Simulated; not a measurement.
# AlBH (quartet): one geometry, many settings at scale of all distances = 1.292

What do other methods and options give for AlBH (quartet) at this geometry, and how long do they take?

Computed with an electronic-structure code, Gaussian basis. Level: the settings change from run to run.

20 further runs of the same task are left out: 13 that didn't finish, 7 set aside as unsound or not needed. Runs told in other sessions of the task aren't counted.

### 1 What is computed

The geometry derives from a PBE0/def2-TZVP stationary point (not a proven minimum). All distances are scaled together.

3 atoms, charge 0, spin multiplicity 4.

Atoms are counted from 1 here; the program's logs count them from 0.

No contacts short enough for the rule that draws bonds.

### 2 HF (UHF)/6-31G*

in.yaml

```yaml
crystal:
  periodic: [false, false, false]
  atoms:
    - {symbol: B, position_ang: [0.000000, 0.000000, 2.347564]}
    - {symbol: Al, position_ang: [0.000000, 0.000000, -0.155040]}
    - {symbol: H, position_ang: [0.000000, 0.000000, -2.192524]}
basis:
  gaussian: {orbitals: "6-31G*"}
magnetization: {spin_polarized: true, initial_magnetization: 3}
hamiltonian: {xc: hf, pseudopotentials: {relativity: none}}
output: {orbitals: {seedname: orbitals}}
```

Command:

```console
dft run in.yaml --threads 1 --pin off --events-out ev --progress --plain --max-ram 2393MiB
```

The log of the run:

```text
Functional definition: HF
  name "HF"
  cite "Fock, Z. Phys. 61, 126 (1930) doi:10.1007/BF01340294"
  parent pbe
  exchange = exact_x
  correlation = 0
336 factors; integrals over basis functions are off by at most 6.2e-4 eV
mean field evaluation 1: about -7262.2320 eV, gradient 5.3e0 eV
mean field evaluation 2: about -7262.2448 eV, gradient 5.3e0 eV
mean field evaluation 4: about -7262.9777 eV, gradient 1.7e0 eV
mean field evaluation 8: about -7263.2048 eV, gradient 4.9e-1 eV
mean field evaluation 16: about -7263.2569 eV, gradient 3.4e-5 eV
mean field evaluation 32: about -7263.2127 eV, gradient 3.0e-1 eV
mean field evaluation 64: about -7263.1755 eV, gradient 4.5e-1 eV
mean field evaluation 96: about -7257.7367 eV, gradient 1.3e1 eV
mean field evaluation 128: about -7262.8588 eV, gradient 1.1e0 eV
mean field evaluation 160: about -7263.2279 eV, gradient 3.3e-1 eV
mean field evaluation 192: about -7263.1813 eV, gradient 5.4e-1 eV
mean field evaluation 224: about -7263.0501 eV, gradient 6.0e-1 eV
mean field evaluation 256: about -7261.1718 eV, gradient 2.3e0 eV
mean field evaluation 288: about -7262.9621 eV, gradient 1.7e0 eV
mean field evaluation 320: about -7257.7024 eV, gradient 8.7e0 eV
mean field -7263.30495616 eV, -266.9215338941 hartree, gradient 3.2e-6 eV, S^2 3.928437; 7 other end points of the search recorded, 0 dependent functions left out
reference -7263.30495616 eV, -266.9215338941 hartree; 11, 8 occupied and 25, 28 virtual orbitals, 336 factors
Total energy: -7263.30495616 eV, -266.9215338941 hartree
```

Wall time 0.6 s (1 thread of INTEL XEON PLATINUM 8581C at 2.30GHz, shared host).

From the report: ⟨S²⟩ of the determinant 3.928 (pure quartet: 3.75).

### 3 NEVPT2(3,7)/STO-3G

in.yaml

```yaml
crystal:
  periodic: [false, false, false]
  atoms:
    - {symbol: B, position_ang: [0.000000, 0.000000, 2.347564]}
    - {symbol: Al, position_ang: [0.000000, 0.000000, -0.155040]}
    - {symbol: H, position_ang: [0.000000, 0.000000, -2.192524]}
basis:
  gaussian: {orbitals: STO-3G}
magnetization: {spin_polarized: false, initial_magnetization: 3}
correlation: {method: sc_nevpt2, electrons: all, active_space: {window: {electrons: 3, orbitals: 7}}}
```

Launched as before.

The log of the run:

```text
Functional definition: HF
  name "HF"
  cite "Fock, Z. Phys. 61, 126 (1930) doi:10.1007/BF01340294"
  parent pbe
  exchange = exact_x
  correlation = 0
166 factors; integrals over basis functions are off by at most 5.8e-5 eV
mean field evaluation 1: about -7168.2835 eV, gradient 1.4e1 eV
mean field evaluation 2: about -7168.2935 eV, gradient 1.4e1 eV
mean field evaluation 4: about -7169.6260 eV, gradient 8.6e0 eV
mean field evaluation 8: about -7170.5255 eV, gradient 2.6e0 eV
mean field evaluation 16: about -7172.2221 eV, gradient 2.1e-2 eV
mean field evaluation 32: about -7168.5192 eV, gradient 7.4e0 eV
mean field evaluation 64: about -7171.5263 eV, gradient 3.1e0 eV
mean field evaluation 96: about -7166.8599 eV, gradient 1.3e1 eV
mean field -7172.22207247 eV, -263.5742996564 hartree, gradient 8.1e-7 eV, S^2 3.750000; 8 other end points of the search recorded, 0 dependent functions left out
reference -7172.22207247 eV, -263.5742996564 hartree; 11, 8 occupied and 4, 7 virtual orbitals, 166 factors
state -7172.24325995 eV, -263.5750782822 hartree
state -7172.24325995 eV, -263.5750782822 hartree; corrected -7173.27533783 eV, -263.6130064447 hartree
state -7171.62270519 eV, -263.5522733152 hartree
state -7171.62270519 eV, -263.5522733152 hartree; corrected -7172.70077802 eV, -263.5918917611 hartree
state -7172.24325995 eV, -263.5750782822 hartree; corrected -7173.27533783 eV, -263.6130064447 hartree
Total energy: -7173.27533783 eV, -263.6130064447 hartree
```

Run time: 0.27 s. Hardware: 1 thread of INTEL XEON PLATINUM 8581C at 2.30GHz, shared host.

From the report: 12 determinants; active occupations 1.00, 1.00, 1.00, 0.00, 0.00, 0.00, 0.00.

### 4 MRCISD+Q(relaxed)(5,4)/6-31G

in.yaml

```yaml
crystal:
  periodic: [false, false, false]
  atoms:
    - {symbol: B, position_ang: [0.000000, 0.000000, 2.347564]}
    - {symbol: Al, position_ang: [0.000000, 0.000000, -0.155040]}
    - {symbol: H, position_ang: [0.000000, 0.000000, -2.192524]}
basis:
  gaussian: {orbitals: 6-31G}
magnetization: {spin_polarized: false, initial_magnetization: 3}
correlation: {method: fic_mrcisd_q_relaxed, electrons: outside_noble_gas, active_space: {window: {electrons: 5, orbitals: 4}}}
scf: {lower_state_search: light}
```

Launched as before.

The log of the run:

```text
Functional definition: HF
  name "HF"
  cite "Fock, Z. Phys. 61, 126 (1930) doi:10.1007/BF01340294"
  parent pbe
  exchange = exact_x
  correlation = 0
296 factors; integrals over basis functions are off by at most 1.1e-4 eV
mean field evaluation 1: about -7261.5123 eV, gradient 5.6e0 eV
mean field evaluation 2: about -7261.5328 eV, gradient 5.6e0 eV
mean field evaluation 4: about -7262.2173 eV, gradient 1.6e0 eV
mean field evaluation 8: about -7262.4167 eV, gradient 8.1e-1 eV
mean field evaluation 16: about -7262.7286 eV, gradient 1.8e0 eV
mean field evaluation 32: about -7261.8993 eV, gradient 8.4e-1 eV
mean field evaluation 64: about -7260.1902 eV, gradient 1.0e1 eV
mean field evaluation 96: about -7261.8889 eV, gradient 3.5e-1 eV
mean field evaluation 128: about -7259.3177 eV, gradient 1.1e1 eV
mean field evaluation 160: about -7262.7722 eV, gradient 1.3e0 eV
mean field evaluation 192: about -7262.0344 eV, gradient 8.9e-1 eV
mean field evaluation 224: about -7262.4718 eV, gradient 1.2e0 eV
mean field -7262.81871586 eV, -266.9036648927 hartree, gradient 9.2e-6 eV, S^2 3.750000; 17 other end points of the search recorded, 0 dependent functions left out
reference -7262.81871586 eV, -266.9036648927 hartree; 11, 8 occupied and 13, 16 virtual orbitals, 296 factors
state -7262.81871586 eV, -266.9036648927 hartree
contracted CI cycle   1: correlation 0.00000000 eV, 0.0000000000 hartree, residual 7.74e0 eV
contracted CI cycle   2: correlation -2.11299825 eV, -0.0776512535 hartree, residual 2.26e0 eV
contracted CI cycle   3: correlation -2.38838975 eV, -0.0877717042 hartree, residual 1.44e0 eV
contracted CI cycle   4: correlation -2.49122860 eV, -0.0915509625 hartree, residual 9.12e-1 eV
contracted CI cycle   5: correlation -2.53006355 eV, -0.0929781206 hartree, residual 4.59e-1 eV
contracted CI cycle   6: correlation -2.53839936 eV, -0.0932844558 hartree, residual 1.74e-1 eV
contracted CI cycle   7: correlation -2.53988164 eV, -0.0933389287 hartree, residual 9.40e-2 eV
contracted CI cycle   8: correlation -2.54021141 eV, -0.0933510474 hartree, residual 5.31e-2 eV
contracted CI cycle   9: correlation -2.54032055 eV, -0.0933550583 hartree, residual 2.05e-2 eV
contracted CI cycle  10: correlation -2.54033495 eV, -0.0933555875 hartree, residual 7.69e-3 eV
contracted CI cycle  11: correlation -2.54033675 eV, -0.0933556535 hartree, residual 3.08e-3 eV
contracted CI cycle  12: correlation -2.54033706 eV, -0.0933556650 hartree, residual 1.33e-3 eV
contracted CI cycle  13: correlation -2.54033712 eV, -0.0933556674 hartree, residual 5.84e-4 eV
contracted CI cycle  14: correlation -2.54033714 eV, -0.0933556678 hartree, residual 2.61e-4 eV
state -7262.81871586 eV, -266.9036648927 hartree; corrected -7265.95807631 eV, -267.0190342610 hartree
state -7262.70195354 eV, -266.8993739563 hartree
contracted CI cycle   1: correlation 0.00000000 eV, 0.0000000000 hartree, residual 8.09e0 eV
contracted CI cycle   2: correlation -2.30165901 eV, -0.0845844086 hartree, residual 2.36e0 eV
contracted CI cycle   3: correlation -2.57854725 eV, -0.0947598638 hartree, residual 1.24e0 eV
contracted CI cycle   4: correlation -2.64100207 eV, -0.0970550361 hartree, residual 7.64e-1 eV
contracted CI cycle   5: correlation -2.67188864 eV, -0.0981900966 hartree, residual 4.41e-1 eV
contracted CI cycle   6: correlation -2.68391732 eV, -0.0986321423 hartree, residual 2.77e-1 eV
contracted CI cycle   7: correlation -2.68730204 eV, -0.0987565286 hartree, residual 1.45e-1 eV
contracted CI cycle   8: correlation -2.68818694 eV, -0.0987890481 hartree, residual 7.23e-2 eV
contracted CI cycle   9: correlation -2.68841208 eV, -0.0987973216 hartree, residual 3.86e-2 eV
contracted CI cycle  10: correlation -2.68845480 eV, -0.0987988914 hartree, residual 1.48e-2 eV
contracted CI cycle  11: correlation -2.68846250 eV, -0.0987991746 hartree, residual 7.56e-3 eV
contracted CI cycle  12: correlation -2.68846460 eV, -0.0987992518 hartree, residual 3.58e-3 eV
contracted CI cycle  13: correlation -2.68846517 eV, -0.0987992728 hartree, residual 1.71e-3 eV
contracted CI cycle  14: correlation -2.68846530 eV, -0.0987992775 hartree, residual 8.75e-4 eV
state -7262.70195354 eV, -266.8993739563 hartree; corrected -7265.93720303 eV, -267.0182671823 hartree
state -7262.81871586 eV, -266.9036648927 hartree; corrected -7265.95807631 eV, -267.0190342610 hartree
WARN: 1 active orbitals are nearly empty or full. The corrections depend on them more than the energy does, and are more stable in an active space without them
Total energy: -7265.95807631 eV, -267.0190342610 hartree
```

Run time: 1.5 s. Hardware: 1 thread of INTEL XEON PLATINUM 8581C at 2.30GHz, shared host.

From the report: 2 determinants; active occupations 2.00, 1.00, 1.00, 1.00. 

### 5 MRCISD+Q(relaxed)(7,6)/6-31G

in.yaml

```yaml
crystal:
  periodic: [false, false, false]
  atoms:
    - {symbol: B, position_ang: [0.000000, 0.000000, 2.347564]}
    - {symbol: Al, position_ang: [0.000000, 0.000000, -0.155040]}
    - {symbol: H, position_ang: [0.000000, 0.000000, -2.192524]}
basis:
  gaussian: {orbitals: 6-31G}
magnetization: {spin_polarized: false, initial_magnetization: 3}
correlation: {method: fic_mrcisd_q_relaxed, electrons: valence, active_space: {window: {electrons: 7, orbitals: 6}, states: [{multiplicity: 4, weights: [1, 0.5, 0.5, 1]}]}}
scf: {lower_state_search: full}
```

The command is unchanged.

The log of the run:

```text
Functional definition: HF
  name "HF"
  cite "Fock, Z. Phys. 61, 126 (1930) doi:10.1007/BF01340294"
  parent pbe
  exchange = exact_x
  correlation = 0
500 factors; integrals over basis functions are off by at most 1.1e-7 eV
mean field evaluation 1: about -7261.5304 eV, gradient 5.6e0 eV
mean field evaluation 2: about -7261.5326 eV, gradient 5.6e0 eV
mean field evaluation 4: about -7262.2176 eV, gradient 1.6e0 eV
mean field evaluation 8: about -7262.5229 eV, gradient 7.2e-1 eV
mean field evaluation 16: about -7262.8187 eV, gradient 1.8e-2 eV
mean field evaluation 32: about -7262.1451 eV, gradient 1.4e-4 eV
mean field evaluation 64: about -7261.8655 eV, gradient 5.3e-5 eV
mean field evaluation 96: about -7262.7821 eV, gradient 9.7e-1 eV
mean field evaluation 128: about -7261.8654 eV, gradient 2.8e-3 eV
mean field evaluation 160: about -7261.8866 eV, gradient 3.3e0 eV
mean field evaluation 192: about -7246.8099 eV, gradient 4.5e1 eV
mean field evaluation 224: about -7256.5731 eV, gradient 2.5e1 eV
mean field evaluation 256: about -7262.6953 eV, gradient 3.0e-1 eV
mean field evaluation 288: about -7262.1415 eV, gradient 2.6e-1 eV
mean field -7262.81875655 eV, -266.9036663878 hartree, gradient 3.1e-6 eV, S^2 3.750000; 20 other end points of the search recorded, 0 dependent functions left out
reference -7262.81875655 eV, -266.9036663878 hartree; 11, 8 occupied and 13, 16 virtual orbitals, 500 factors
state -7263.25291696 eV, -266.9196214887 hartree
state -7262.31881831 eV, -266.8852939962 hartree
state -7262.31881830 eV, -266.8852939961 hartree
state -7260.96096472 eV, -266.8353937975 hartree
contracted CI cycle   1: correlation -0.00000000 eV, -0.0000000000 hartree, residual 7.63e0 eV
contracted CI cycle   2: correlation -2.02661163 eV, -0.0744766038 hartree, residual 2.55e0 eV
contracted CI cycle   3: correlation -2.29132474 eV, -0.0842046309 hartree, residual 1.15e0 eV
contracted CI cycle   4: correlation -2.34111680 eV, -0.0860344555 hartree, residual 6.60e-1 eV
contracted CI cycle   5: correlation -2.35979672 eV, -0.0867209300 hartree, residual 4.43e-1 eV
contracted CI cycle   6: correlation -2.36744598 eV, -0.0870020350 hartree, residual 3.00e-1 eV
contracted CI cycle   7: correlation -2.37077212 eV, -0.0871242684 hartree, residual 1.68e-1 eV
contracted CI cycle   8: correlation -2.37176429 eV, -0.0871607302 hartree, residual 7.88e-2 eV
contracted CI cycle   9: correlation -2.37197517 eV, -0.0871684799 hartree, residual 3.29e-2 eV
contracted CI cycle  10: correlation -2.37201122 eV, -0.0871698046 hartree, residual 1.53e-2 eV
contracted CI cycle  11: correlation -2.37201879 eV, -0.0871700827 hartree, residual 7.05e-3 eV
contracted CI cycle  12: correlation -2.37202021 eV, -0.0871701349 hartree, residual 3.82e-3 eV
contracted CI cycle  13: correlation -2.37202068 eV, -0.0871701521 hartree, residual 2.00e-3 eV
contracted CI cycle  14: correlation -2.37202082 eV, -0.0871701572 hartree, residual 1.03e-3 eV
contracted CI cycle  15: correlation -2.37202085 eV, -0.0871701585 hartree, residual 3.90e-4 eV
state -7263.25291696 eV, -266.9196214887 hartree; corrected -7266.06422585 eV, -267.0229351846 hartree
contracted CI cycle   1: correlation -0.00000000 eV, -0.0000000000 hartree, residual 7.42e0 eV
contracted CI cycle   2: correlation -1.91356716 eV, -0.0703222960 hartree, residual 2.26e0 eV
contracted CI cycle   3: correlation -2.10513055 eV, -0.0773621209 hartree, residual 1.07e0 eV
contracted CI cycle   4: correlation -2.14421937 eV, -0.0787986084 hartree, residual 5.18e-1 eV
contracted CI cycle   5: correlation -2.15416741 eV, -0.0791641920 hartree, residual 2.69e-1 eV
contracted CI cycle   6: correlation -2.15648575 eV, -0.0792493896 hartree, residual 1.57e-1 eV
contracted CI cycle   7: correlation -2.15746460 eV, -0.0792853615 hartree, residual 9.67e-2 eV
contracted CI cycle   8: correlation -2.15786928 eV, -0.0793002335 hartree, residual 4.83e-2 eV
contracted CI cycle   9: correlation -2.15796160 eV, -0.0793036259 hartree, residual 2.57e-2 eV
contracted CI cycle  10: correlation -2.15798319 eV, -0.0793044193 hartree, residual 1.02e-2 eV
contracted CI cycle  11: correlation -2.15798667 eV, -0.0793045472 hartree, residual 4.34e-3 eV
contracted CI cycle  12: correlation -2.15798728 eV, -0.0793045697 hartree, residual 1.94e-3 eV
contracted CI cycle  13: correlation -2.15798740 eV, -0.0793045742 hartree, residual 8.30e-4 eV
contracted CI cycle   1: correlation 0.00000000 eV, 0.0000000000 hartree, residual 7.42e0 eV
contracted CI cycle   2: correlation -1.91356716 eV, -0.0703222960 hartree, residual 2.26e0 eV
contracted CI cycle   3: correlation -2.10513055 eV, -0.0773621208 hartree, residual 1.07e0 eV
contracted CI cycle   4: correlation -2.14421937 eV, -0.0787986084 hartree, residual 5.18e-1 eV
contracted CI cycle   5: correlation -2.15416740 eV, -0.0791641920 hartree, residual 2.69e-1 eV
contracted CI cycle   6: correlation -2.15648575 eV, -0.0792493896 hartree, residual 1.57e-1 eV
contracted CI cycle   7: correlation -2.15746459 eV, -0.0792853615 hartree, residual 9.67e-2 eV
contracted CI cycle   8: correlation -2.15786928 eV, -0.0793002335 hartree, residual 4.83e-2 eV
contracted CI cycle   9: correlation -2.15796160 eV, -0.0793036259 hartree, residual 2.57e-2 eV
contracted CI cycle  10: correlation -2.15798318 eV, -0.0793044193 hartree, residual 1.02e-2 eV
contracted CI cycle  11: correlation -2.15798667 eV, -0.0793045472 hartree, residual 4.34e-3 eV
contracted CI cycle  12: correlation -2.15798728 eV, -0.0793045697 hartree, residual 1.94e-3 eV
contracted CI cycle  13: correlation -2.15798740 eV, -0.0793045742 hartree, residual 8.30e-4 eV
state -7262.31881831 eV, -266.8852939962 hartree; corrected -7264.76050548 eV, -266.9750243448 hartree
state -7262.31881830 eV, -266.8852939961 hartree; corrected -7264.76050548 eV, -266.9750243447 hartree
contracted CI cycle   1: correlation 0.00000000 eV, 0.0000000000 hartree, residual 7.08e0 eV
contracted CI cycle   2: correlation -1.95865127 eV, -0.0719791066 hartree, residual 2.37e0 eV
contracted CI cycle   3: correlation -2.24165470 eV, -0.0823792908 hartree, residual 1.71e0 eV
contracted CI cycle   4: correlation -2.39152019 eV, -0.0878867458 hartree, residual 1.75e0 eV
contracted CI cycle   5: correlation -2.01138778 eV, -0.0739171376 hartree, residual 2.77e0 eV
contracted CI cycle   6: correlation -2.21803087 eV, -0.0815111310 hartree, residual 1.17e0 eV
contracted CI cycle   7: correlation -2.25726471 eV, -0.0829529479 hartree, residual 6.86e-1 eV
contracted CI cycle   8: correlation -2.27571519 eV, -0.0836309907 hartree, residual 4.98e-1 eV
contracted CI cycle   9: correlation -2.28550594 eV, -0.0839907941 hartree, residual 3.07e-1 eV
contracted CI cycle  10: correlation -2.28912703 eV, -0.0841238666 hartree, residual 2.06e-1 eV
contracted CI cycle  11: correlation -2.29110868 eV, -0.0841966910 hartree, residual 1.81e-1 eV
contracted CI cycle  12: correlation -2.30803298 eV, -0.0848186474 hartree, residual 1.77e0 eV
contracted CI cycle  13: correlation -2.28913695 eV, -0.0841242312 hartree, residual 2.00e-1 eV
contracted CI cycle  14: correlation -2.29024303 eV, -0.0841648788 hartree, residual 8.53e-2 eV
contracted CI cycle  15: correlation -2.29056304 eV, -0.0841766390 hartree, residual 7.73e-2 eV
contracted CI cycle  16: correlation -2.29089681 eV, -0.0841889049 hartree, residual 6.38e-2 eV
contracted CI cycle  17: correlation -2.29117497 eV, -0.0841991270 hartree, residual 5.80e-2 eV
contracted CI cycle  18: correlation -2.29146855 eV, -0.0842099160 hartree, residual 1.02e-1 eV
contracted CI cycle  19: correlation -2.28986362 eV, -0.0841509360 hartree, residual 3.25e-1 eV
contracted CI cycle  20: correlation -2.29119127 eV, -0.0841997262 hartree, residual 5.32e-2 eV
contracted CI cycle  21: correlation -2.29131598 eV, -0.0842043090 hartree, residual 3.37e-2 eV
contracted CI cycle  22: correlation -2.29135711 eV, -0.0842058207 hartree, residual 2.19e-2 eV
contracted CI cycle  23: correlation -2.29137630 eV, -0.0842065257 hartree, residual 1.32e-2 eV
contracted CI cycle  24: correlation -2.29138584 eV, -0.0842068765 hartree, residual 1.16e-2 eV
contracted CI cycle  25: correlation -2.29141246 eV, -0.0842078547 hartree, residual 3.48e-2 eV
contracted CI cycle  26: correlation -2.29137646 eV, -0.0842065316 hartree, residual 1.60e-2 eV
contracted CI cycle  27: correlation -2.29138293 eV, -0.0842067694 hartree, residual 6.50e-3 eV
contracted CI cycle  28: correlation -2.29138437 eV, -0.0842068225 hartree, residual 3.36e-3 eV
contracted CI cycle  29: correlation -2.29138480 eV, -0.0842068384 hartree, residual 2.35e-3 eV
contracted CI cycle  30: correlation -2.29138500 eV, -0.0842068457 hartree, residual 1.54e-3 eV
contracted CI cycle  31: correlation -2.29138517 eV, -0.0842068519 hartree, residual 1.88e-3 eV
contracted CI cycle  32: correlation -2.29138485 eV, -0.0842068400 hartree, residual 2.77e-3 eV
contracted CI cycle  33: correlation -2.29138499 eV, -0.0842068453 hartree, residual 9.47e-4 eV
contracted CI cycle  34: correlation -2.29138502 eV, -0.0842068464 hartree, residual 5.77e-4 eV
contracted CI cycle  35: correlation -2.29138504 eV, -0.0842068469 hartree, residual 3.15e-4 eV
contracted CI cycle  36: correlation -2.29138504 eV, -0.0842068471 hartree, residual 2.55e-4 eV
contracted CI cycle  37: correlation -2.29138505 eV, -0.0842068473 hartree, residual 3.93e-4 eV
contracted CI cycle  38: correlation -2.29138501 eV, -0.0842068460 hartree, residual 1.58e-3 eV
contracted CI cycle  39: correlation -2.29138504 eV, -0.0842068471 hartree, residual 2.74e-4 eV
contracted CI cycle  40: correlation -2.29138504 eV, -0.0842068472 hartree, residual 2.26e-4 eV
contracted CI cycle  41: correlation -2.29138505 eV, -0.0842068473 hartree, residual 1.81e-4 eV
contracted CI cycle  42: correlation -2.29138505 eV, -0.0842068474 hartree, residual 1.20e-4 eV
contracted CI cycle  43: correlation -2.29138505 eV, -0.0842068474 hartree, residual 1.03e-4 eV
contracted CI cycle  44: correlation -2.29138505 eV, -0.0842068474 hartree, residual 1.04e-4 eV
contracted CI cycle  45: correlation -2.29138505 eV, -0.0842068473 hartree, residual 2.01e-4 eV
contracted CI cycle  46: correlation -2.29138505 eV, -0.0842068474 hartree, residual 5.66e-5 eV
state -7260.96096472 eV, -266.8353937975 hartree; corrected -7263.74263160 eV, -266.9376181697 hartree
Total energy: -7264.85578764 eV, -266.9785258997 hartree
```

Run time: 2.7 s. Hardware: 1 thread of INTEL XEON PLATINUM 8581C at 2.30GHz, shared host.

From the report: 32 determinants; active occupations (of the averaged states) 1.99, 1.73, 1.05, 0.84, 0.84, 0.56.

(Continued in part 2 of 2.)

Hardware used for the timed runs behind this: one thread of Intel Xeon Platinum 8581C. The machines were shared, and the program was a development build.
